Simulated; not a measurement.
WS₂ in space group P6_3/mmc (No. 194; W on 2c, S on 4f), DFT-r²SCAN with PAW potentials, all energies at zero smearing, with the estimated change up to a 700 eV cutoff added, with one set of potentials and settings (totals compare only within such a set). Cell of 6 atoms (2 W, 4 S): -24425.223 eV.

| element | reference phase | E (eV/atom) |
|---|---|---|
| W | Im-3m, 1 atoms in the cell | -10398.2538 |
| S | P2/c, 32 atoms in the cell | -905.8150 |

Formation energy per atom, worked out: (-24425.223 − 2×(-10398.2538) − 4×(-905.8150))/6 = -0.909 eV/atom (-88 kJ per mol of atoms), at 0 K, without zero-point energy or fitted corrections.

Measured, for comparison: ΔH_f (eV/atom) -0.90 [room temperature; 298 K; as given in Amanda Wang, Ryan Kingsbury, Matthew McDermott et al., Scientific Reports (2021), doi:10.1038/s41598-021-94550-5] against -0.91. The calculation is for a static lattice.

Symmetry was held in the r²SCAN relaxation. The run is not spin-polarised. A crystal of weakly bound layers computed without a dispersion correction: the cell and the soft elastic constants depend strongly on that. The references are the lowest solids computed at this level, not always the standard phases. Scalar-relativistic: spin–orbit coupling is off unless named, which matters more the heavier the elements.

Potentials: the earlier of the program's two PAW sets. The files were generated under PBE; for other functionals the program regenerates the frozen cores, and for LDA and PBEsol the local potential too.
